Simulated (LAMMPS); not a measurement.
Results of the machine-learned potential SNAP Ni_Zuo_JPCA2020.snap (LAMMPS) for fcc Ni.

Computed at the level's own relaxed cell.

```
Ni
1.0
    0.00000     1.76076     1.76076
    1.76076     0.00000     1.76076
    1.76076     1.76076     0.00000
Ni
1
Cartesian
  0.00000   0.00000   0.00000
```

Give the elastic tensor (Voigt notation, GPa, ions relaxed, in the Cartesian axes of the cell as printed).


```
  282.9   168.3   168.3     0.0     0.0     0.0
  168.3   282.9   168.3     0.0     0.0     0.0
  168.3   168.3   282.9     0.0     0.0     0.0
    0.0     0.0     0.0   129.3     0.0     0.0
    0.0     0.0     0.0     0.0   129.3     0.0
    0.0     0.0     0.0     0.0     0.0   129.3
```

Measured, for comparison: elastic constant C11 261 GPa, elastic constant C12 151 GPa, elastic constant C44 132 GPa (0 K, low-temperature values given for 0 K; zero-point effects included; as tabulated in Li et al. (2021), arXiv:2102.01972). Computed less measured: elastic constant C11 +8 %, elastic constant C12 +11 %, elastic constant C44 -2 %.

A machine-learned potential is trained on density-functional data: it inherits that level's misses and adds fitting errors of its own.

Computed values are for the static lattice.
